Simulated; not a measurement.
# C₄H₄F₂: a spread of methods and bases, part 2 of 2

Gaussian basis; the settings change from run to run.

## 7. PBE-QIDH/def2-TZVPD

Options: relativity set to scalar.

Input file in.yaml:

```yaml
crystal:
  periodic: [false, false, false]
  atoms:
    - {symbol: F, position_ang: [2.232380, 0.344084, -0.828730]}
    - {symbol: C, position_ang: [1.049374, 0.050892, -0.327155]}
    - {symbol: C, position_ang: [0.556461, -0.993138, 0.329510]}
    - {symbol: C, position_ang: [-0.812775, -0.349776, 0.439815]}
    - {symbol: C, position_ang: [-0.232043, 0.808460, -0.416677]}
    - {symbol: F, position_ang: [-0.259289, 2.051218, 0.166683]}
    - {symbol: H, position_ang: [0.945235, -1.955363, 0.631114]}
    - {symbol: H, position_ang: [-1.088909, -0.013520, 1.440369]}
    - {symbol: H, position_ang: [-1.645630, -0.892627, -0.013606]}
    - {symbol: H, position_ang: [-0.661706, 0.898669, -1.418325]}
basis:
  gaussian: {orbitals: def2-TZVPD}
hamiltonian: {xc: {name: PBE-QIDH}, pseudopotentials: {relativity: scalar}}
```

The run is started by

```bash
dft run in.yaml --threads 4 --pin off --events-out ev --progress --plain --max-ram 10444MiB
```

Standard output, shortened:

```text
Functional definition: PBE-QIDH
  name "PBE-QIDH"
  cite "Brémond, Sancho-García, Pérez-Jiménez & Adamo, J. Chem. Phys. 141, 031101 (2014) doi:10.1063/1.4890314"
  cite "Perdew, Burke & Ernzerhof, Phys. Rev. Lett. 77, 3865 (1996) doi:10.1103/PhysRevLett.77.3865"
[...]
1764 factors; integrals over basis functions are off by at most 1.0e-3 eV
[...]
mean field -9632.01610337 eV, -353.9700629839 hartree, gradient 2.4e-6 eV, S^2 0.000000; 0 other end points of the search recorded, 0 dependent functions left out
6 core orbitals not correlated: weight in the atoms' cores, before any rotation towards them, 1.000 or more for the frozen orbitals, at most 0.000 for the correlated occupied ones
reference -9632.01611902 eV, -353.9700635591 hartree; 17, 17 occupied and 241, 241 virtual orbitals, 1764 factors
second order -34.39076419 eV of doubles, -0.00000000 eV of singles
Total energy: -9643.47970709 eV, -354.3913426501 hartree
Relativity: scalar
```

Wall time 7 s (4 threads of Arm Neoverse V2, shared host); peak memory 0.89 GiB.

## 8. revPBE/cc-pVTZ-DK

Set apart from the defaults: charge +1, multiplicity 2, coordinates scaled by 1.12, density fitting with cc-pVTZ-jkfit, D4 dispersion.

Input file in.yaml:

```yaml
crystal:
  periodic: [false, false, false]
  atoms:
    - {symbol: F, position_ang: [2.500266, 0.385374, -0.928178]}
    - {symbol: C, position_ang: [1.175299, 0.056999, -0.366413]}
    - {symbol: C, position_ang: [0.623236, -1.112314, 0.369051]}
    - {symbol: C, position_ang: [-0.910308, -0.391749, 0.492593]}
    - {symbol: C, position_ang: [-0.259889, 0.905475, -0.466678]}
    - {symbol: F, position_ang: [-0.290403, 2.297364, 0.186685]}
    - {symbol: H, position_ang: [1.058663, -2.190007, 0.706848]}
    - {symbol: H, position_ang: [-1.219578, -0.015143, 1.613213]}
    - {symbol: H, position_ang: [-1.843105, -0.999742, -0.015239]}
    - {symbol: H, position_ang: [-0.741111, 1.006509, -1.588524]}
basis:
  gaussian: {orbitals: cc-pVTZ-DK, fitting: {mean_field: cc-pVTZ-jkfit}}
total_charge: 1
magnetization: {spin_polarized: true, initial_magnetization: 1}
hamiltonian: {xc: {name: revPBE}, dispersion: d4}
output: {forces: true}
```

Same command.

Standard output, shortened:

```text
Functional definition: revPBE
  name "revPBE"
  cite "Zhang & Yang, Phys. Rev. Lett. 80, 890 (1998) doi:10.1103/PhysRevLett.80.890"
  cite "Perdew, Burke & Ernzerhof, Phys. Rev. Lett. 77, 3865 (1996) doi:10.1103/PhysRevLett.77.3865"
[...]
594 factors; integrals over basis functions are off by at most 8.4e-1 eV
[...]
mean field -9639.84332090 eV, -354.2577079227 hartree, gradient 5.6e-5 eV, S^2 0.753921; 4 other end points of the search recorded, 0 dependent functions left out
[...]
reference -9639.84336074 eV, -354.2577093866 hartree; 23, 22 occupied and 213, 214 virtual orbitals, 594 factors
Total energy: -9640.35715990 eV, -354.2765911575 hartree
Relativity: scalar
Atom 0 at     2.500266     0.385374    -0.928178 Å, force    -4.730323    -1.450329     2.260039 eV/Å
Atom 1 at     1.175299     0.056999    -0.366413 Å, force     0.784684     1.187996    -1.072626 eV/Å
Atom 2 at     0.623236    -1.112314     0.369051 Å, force    -1.053653     0.497986     0.016886 eV/Å
Atom 3 at    -0.910308    -0.391749     0.492593 Å, force     1.384803     0.491932    -0.352347 eV/Å
Atom 4 at    -0.259889     0.905475    -0.466678 Å, force    -0.283997     0.618047     0.396841 eV/Å
Atom 5 at    -0.290403     2.297364     0.186685 Å, force     0.327761    -4.020254    -1.703114 eV/Å
Atom 6 at     1.058663    -2.190007     0.706848 Å, force    -0.890426     2.573998    -0.812281 eV/Å
Atom 7 at    -1.219578    -0.015143     1.613213 Å, force     0.895532    -1.016946    -2.369055 eV/Å
Atom 8 at    -1.843105    -0.999742    -0.015239 Å, force     2.253852     1.293871     1.053004 eV/Å
Atom 9 at    -0.741111     1.006509    -1.588524 Å, force     1.311767    -0.176301     2.582654 eV/Å
Dipole moment:    -0.393360    -1.102029     0.126960 e Å
```

It took 4.2 s on 4 threads of Arm Neoverse V2, shared host.

Largest force 5.439 eV/Å, ⟨S²⟩ 0.754.

## 9. BLYP/6-31G*

This run has D3(BJ) with three-body dispersion.

Input file in.yaml:

```yaml
crystal:
  periodic: [false, false, false]
  atoms:
    - {symbol: F, position_ang: [2.232380, 0.344084, -0.828730]}
    - {symbol: C, position_ang: [1.049374, 0.050892, -0.327155]}
    - {symbol: C, position_ang: [0.556461, -0.993138, 0.329510]}
    - {symbol: C, position_ang: [-0.812775, -0.349776, 0.439815]}
    - {symbol: C, position_ang: [-0.232043, 0.808460, -0.416677]}
    - {symbol: F, position_ang: [-0.259289, 2.051218, 0.166683]}
    - {symbol: H, position_ang: [0.945235, -1.955363, 0.631114]}
    - {symbol: H, position_ang: [-1.088909, -0.013520, 1.440369]}
    - {symbol: H, position_ang: [-1.645630, -0.892627, -0.013606]}
    - {symbol: H, position_ang: [-0.661706, 0.898669, -1.418325]}
basis:
  gaussian: {orbitals: "6-31G*"}
hamiltonian: {xc: {name: BLYP}, dispersion: d3bjatm}
output: {forces: true}
```

Launched as before.

Standard output, shortened:

```text
Functional definition: BLYP
  name "BLYP"
  cite "Becke, Phys. Rev. A 38, 3098 (1988) doi:10.1103/PhysRevA.38.3098"
  cite "Lee, Yang & Parr, Phys. Rev. B 37, 785 (1988) doi:10.1103/PhysRevB.37.785"
[...]
1084 factors; their error is unknown
[...]
mean field -9642.19295389 eV, -354.3440553423 hartree, gradient 3.2e-5 eV, S^2 0.000000; 0 other end points of the search recorded, 0 dependent functions left out
[...]
reference -9642.19317891 eV, -354.3440636115 hartree; 23, 23 occupied and 75, 75 virtual orbitals, 1084 factors
Total energy: -9642.58380629 eV, -354.3584189032 hartree
Atom 0 at     2.232380     0.344084    -0.828730 Å, force     1.193925     0.294156    -0.502087 eV/Å
Atom 1 at     1.049374     0.050892    -0.327155 Å, force     0.000529     0.275321    -0.140160 eV/Å
Atom 2 at     0.556461    -0.993138     0.329510 Å, force    -0.036283    -0.880889     0.452618 eV/Å
Atom 3 at    -0.812775    -0.349776     0.439815 Å, force    -0.461673    -0.280310     0.231663 eV/Å
Atom 4 at    -0.232043     0.808460    -0.416677 Å, force    -0.178388     0.005663    -0.416265 eV/Å
Atom 5 at    -0.259289     2.051218     0.166683 Å, force    -0.023410     0.986211     0.428846 eV/Å
Atom 6 at     0.945235    -1.955363     0.631114 Å, force     0.114344    -0.311991     0.107522 eV/Å
Atom 7 at    -1.088909    -0.013520     1.440369 Å, force    -0.136211     0.115550     0.322277 eV/Å
Atom 8 at    -1.645630    -0.892627    -0.013606 Å, force    -0.313883    -0.194566    -0.121153 eV/Å
Atom 9 at    -0.661706     0.898669    -1.418325 Å, force    -0.158949    -0.009144    -0.363260 eV/Å
Dipole moment:    -0.173245    -0.320959    -0.039874 e Å
```

Run time: 0.85 s. Hardware: 4 threads of Arm Neoverse V2, shared host.

Largest force 1.328 eV/Å, dipole 1.76 D.

## 10. RPBE/def2-TZVPD

Options: D4 dispersion, high accuracy.

in.yaml: that of step 9 with these lines changed.

```diff
@@ -14,4 +14,5 @@
 basis:
-  gaussian: {orbitals: "6-31G*"}
-hamiltonian: {xc: {name: BLYP}, dispersion: d3bjatm}
+  gaussian: {orbitals: def2-TZVPD}
+hamiltonian: {xc: {name: RPBE}, dispersion: d4}
+accuracy: high
 output: {forces: true}
```

Same command.

Standard output, shortened:

```text
Functional definition: RPBE
  name "RPBE"
  cite "Hammer, Hansen & Nørskov, Phys. Rev. B 59, 7413 (1999) doi:10.1103/PhysRevB.59.7413"
  cite "Perdew, Burke & Ernzerhof, Phys. Rev. Lett. 77, 3865 (1996) doi:10.1103/PhysRevLett.77.3865"
[...]
4275 factors; integrals over basis functions are off by at most 3.9e-9 eV
[...]
mean field -9648.80126979 eV, -354.5869064726 hartree, gradient 1.4e-8 eV, S^2 0.000000; 0 other end points of the search recorded, 0 dependent functions left out
[...]
reference -9648.80127485 eV, -354.5869066583 hartree; 23, 23 occupied and 241, 241 virtual orbitals, 4275 factors
Total energy: -9649.56430468 eV, -354.6149474872 hartree
Atom 0 at     2.232380     0.344084    -0.828730 Å, force     0.987398     0.261058    -0.414835 eV/Å
Atom 1 at     1.049374     0.050892    -0.327155 Å, force    -0.174134     0.228968    -0.074615 eV/Å
Atom 2 at     0.556461    -0.993138     0.329510 Å, force    -0.066064    -0.713763     0.399013 eV/Å
Atom 3 at    -0.812775    -0.349776     0.439815 Å, force    -0.282271    -0.153748     0.159836 eV/Å
Atom 4 at    -0.232043     0.808460    -0.416677 Å, force    -0.104903    -0.263113    -0.413088 eV/Å
Atom 5 at    -0.259289     2.051218     0.166683 Å, force    -0.026773     0.955560     0.418478 eV/Å
Atom 6 at     0.945235    -1.955363     0.631114 Å, force     0.085714    -0.254289     0.075167 eV/Å
Atom 7 at    -1.088909    -0.013520     1.440369 Å, force    -0.080377     0.074608     0.243799 eV/Å
Atom 8 at    -1.645630    -0.892627    -0.013606 Å, force    -0.212229    -0.135004    -0.113031 eV/Å
Atom 9 at    -0.661706     0.898669    -1.418325 Å, force    -0.126360    -0.000276    -0.280725 eV/Å
Dipole moment:    -0.226672    -0.391315    -0.027233 e Å
```

Run time: 16 s. Hardware: 4 threads of Arm Neoverse V2, shared host; peak memory 1.9 GiB.

Largest force 1.102 eV/Å, dipole 2.18 D.

## 11. All runs side by side

```tsv
level	charge	multiplicity	geometry	functions	energy (eV)	time
wPBEh/cc-pVDZ	0	1	relaxed	104	-9636.273	0.9 s
rPW86-PBE/pcseg-2	-1	2	relaxed, point charge	236	-9663.680	6.5 s
r2SCAN/def2-TZVP	0	1	relaxed	210	-9642.372	27 s
HF/STO-3G	0	1	relaxed	34	-9468.304	0.3 s
B2GP-PLYP/def2-TZVPD	0	1	relaxed	264	-9640.653	22 s
PBE-QIDH/def2-TZVPD	0	1	relaxed	264	-9643.480	7 s
revPBE/cc-pVTZ-DK	1	2	scaled	236	-9640.357	4.2 s
BLYP/6-31G*	0	1	relaxed	98	-9642.584	0.85 s
RPBE/def2-TZVPD	0	1	relaxed	264	-9649.564	16 s
```

## 12. Summary of results

This closing draws on all 2 parts.

| quantity | value |
| --- | --- |
| runs | 9 |
| quickest | HF/STO-3G, 0.3 s |
| slowest | r2SCAN/def2-TZVP, 27 s |
| spread of total energies, same state and geometry | 181.3 eV |
| dipole, same state and geometry | 1.44 to 2.45 D |

In words: r2SCAN/def2-TZVP took 90 times as long as HF/STO-3G. The jobs differ in tasks and options as well as level. Total energies at one charge and spin differ by 181 eV between levels, so only differences within one level mean anything. At the PBE0-D4/def2-TZVP geometry and in the same state, runs without warnings or point charges leave forces up to 2.22 eV/Å (HF/STO-3G). At that geometry and state the dipole changes by 70 % between the lowest and highest value.
